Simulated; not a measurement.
We consider hcp Mg, described by PBE (plane waves, PAW).

Numerical settings: plane-wave cutoff 520 eV, 24×24×12 k mesh (along the axes of the cell as run), Fermi–Dirac smearing of a width set by the program, scalar-relativistic PAW data made under PBE.

Cell (relaxed at this level):

```yaml
crystal:
  lattice:
    - [3.19905, 0.00000, 0.00000]
    - [-1.59952, 2.77046, 0.00000]
    - [0.00000, 0.00000, 5.17784]
  atoms:
    - { symbol: Mg, position: [0.66667, 0.33333, 0.75000] }
    - { symbol: Mg, position: [0.33333, 0.66667, 0.25000] }
```

### Question
Estimate the elastic constant C66, Young modulus, elastic constant C33, elastic constant C11, elastic constant C12, elastic constant C13 and elastic constant C44 that the calculation returns.

### Answer

- elastic constant C66 = 20.0 GPa
- Young modulus = 51.0 GPa
- elastic constant C33 = 68.8 GPa
- elastic constant C11 = 64.3 GPa
- elastic constant C12 = 24.2 GPa
- elastic constant C13 = 19.9 GPa
- elastic constant C44 = 18.4 GPa

Measured, for comparison: elastic constant C33 66.5 GPa, elastic constant C11 63.5 GPa, elastic constant C12 25.9 GPa, elastic constant C13 21.7 GPa, elastic constant C44 18.4 GPa (0 K, extrapolated to 0 K; zero-point effects included; as tabulated in Ibrahim et al. (2023), arXiv:2305.03577). Computed (rounded) less measured: elastic constant C33 +3 %, elastic constant C11 +1 %, elastic constant C12 -7 %, elastic constant C13 -8 %, elastic constant C44 0.0 %.

Elastic constants are with the ions relaxed.

Computed values are for the static lattice.

It cost around 14 core-minutes (rough) of CPU time.
